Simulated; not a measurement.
Data sheet: BaTe (DFT)

BaTe:
Space group Fm-3m (No. 225); a = b = c = 6.8661 Å, α = β = γ = 90.00°

```tsv
atom	site	symmetry	x	y	z
Ba	4a	m-3m	0.0000	0.0000	0.0000
Te	4b	m-3m	0.5000	0.5000	0.5000
```
(The calculation used a cell of 2 atoms; values per cell refer to that cell.)

Space group Fm-3m (No. 225), rock salt; conventional cell a = b = c = 6.866 Å, α = β = γ = 90.00°.

Method: LDA in a plane-wave PAW code. Geometry: relaxed at this level of theory. Other levels are named where they apply.

### Cell and energy

```
Quantity                                                       Value
-----------------------------------------------------  -------------
Volume per atom                                             40.46 Å³
Density                                                   5.44 g/cm³
Formation energy from the elements (no fitted shifts)  -1.81 eV/atom
```

### Electronic structure

```
Quantity                                                                                         Result
--------------------------------------------  ---------------------------------------------------------
Band gap                                                                             1.36 eV (indirect)
Valence-band maximum                                                                               at Γ
Conduction-band minimum                                                     at X (3 equivalent valleys)
Smallest direct gap on the standard path                                                        1.71 eV
Electron effective mass                                           0.25, 0.25, 1.3 mₑ (principal values)
Hole effective mass, band 1 of 3 at the edge    1.2 along [100], 1.2 along [110], 0.51 along [111] (mₑ)
Hole effective mass, band 2 of 3 at the edge   1.2 along [100], 0.40 along [110], 0.51 along [111] (mₑ)
Hole effective mass, band 3 of 3 at the edge  0.14 along [100], 0.19 along [110], 0.21 along [111] (mₑ)
```

### Mechanics

```
Property                                                                      Result
--------------------------------------------  --------------------------------------
Bulk modulus (Birch–Murnaghan fit)                                          35.3 GPa
Pressure derivative B′                                                           4.4
Elastic constants (relaxed ions, GPa)              C11 = 87.6, C12 = 9.2, C44 = 11.3
Mechanical stability                          stable (all eigenvalues of C positive)
Hill bulk and shear moduli                                         35.3 and 19.1 GPa
Young's modulus                                                             48.6 GPa
Poisson's ratio                                                                 0.27
Debye temperature from the elastic constants                                   181 K
```

### Phonons

```
Property                                                             Value
--------------------------------------------------  ----------------------
Highest zone-centre frequency (without LO–TO term)                12.3 meV
Zone-centre stability                               no imaginary mode at Γ
```

Measured values beside these (the calculation is for a static lattice, so differences also hold thermal and zero-point effects unless the basis says static lattice):

```tsv
quantity	measured	LDA	basis and source
gap (eV)	3.08	1.36 (no spin–orbit coupling)	optical gap; below room temperature; 113 K; as given in M J Lucero, T M Henderson, G E Scuseria, Journal of Physics Condensed Matter (2012), arXiv:1111.4515
a (Å)	7.007	6.866	room temperature; as given in M J Lucero, T M Henderson, G E Scuseria, Journal of Physics Condensed Matter (2012), arXiv:1111.4515
```

The cell was relaxed with LDA under the symmetry of its start. The references are the lowest solids computed at this level, not always the standard phases. Spin–orbit coupling is left out wherever it is not named.

Potentials: the later of the program's two PAW sets.
